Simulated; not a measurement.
Problem. Cu (fcc (Cu type), Fm-3m) is relaxed with r²SCAN+D4 in a plane-wave PAW code. What lattice parameters of the conventional cell result?

Solution. a = 3.560 Å.

Measured, for comparison: a (Å) 3.595 [static lattice; 0 K; as given in Gábor I. Csonka, John P. Perdew, Adrienn Ruzsinszky et al., Physical Review B (2009), arXiv:0903.4037] against 3.560. The calculation is for a static lattice.

Symmetry was held in the r²SCAN+D4 relaxation. The run is not spin-polarised. The pairwise dispersion correction was not fitted to metals.

Potentials: the later of the program's two PAW sets.
